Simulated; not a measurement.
Chalcopyrite CdSnP2, treated with PBE-D3(BJ) (PAW).

Run with plane-wave cutoff 520 eV, 8×8×8 k mesh, Fermi–Dirac smearing 0.01 eV, scalar-relativistic PAW data made under PBE.

Shape and atoms are relaxed at each volume.

The direct gap at Γ against volume; x = 100 ln(V/25.223 Å³). One gap is withheld.

```json
[
 {"V (Å³/atom)": "24.214", "x": "-4.08", "gap (eV)": "0.602"},
 {"V (Å³/atom)": "24.719", "x": "-2.02", "gap (eV)": "0.508"},
 {"V (Å³/atom)": "25.223", "x": "0.00", "gap (eV)": "0.417"},
 {"V (Å³/atom)": "25.728", "x": "1.98", "gap (eV)": "0.329"},
 {"V (Å³/atom)": "26.232", "x": "3.92", "gap (eV)": "?"}
]
```

Fit a straight line to the rows shown, give the volume deformation potential and predict the withheld gap.

Means of the 4 rows: x̄ = -1.030, ȳ = 0.4640 eV. Σ(x − x̄)(y − ȳ) = -0.9192 and Σ(x − x̄)² = 20.404, so the slope is -0.0450 eV per unit of x, and dE_g/d ln V = -4.5 eV. At x = 3.92: 0.4640 + (-0.0450) × (3.92 − (-1.030)) = 0.241 eV. The run gives 0.242 eV, 0.001 eV above the line.

Measured, for comparison: band gap 1.17 eV (temperature not stated, no zero-point or thermal correction, direct or pseudo-direct at Γ; as tabulated in Ghosh et al. (2024), arXiv:2401.16805).

Spin–orbit coupling is not included.

Note: the relaxation could not lower the start's symmetry, so the cell can be a saddle point above a distorted one; the bulk modulus comes from volumes at which shape and atoms were relaxed.

The program is an electronic-structure code.
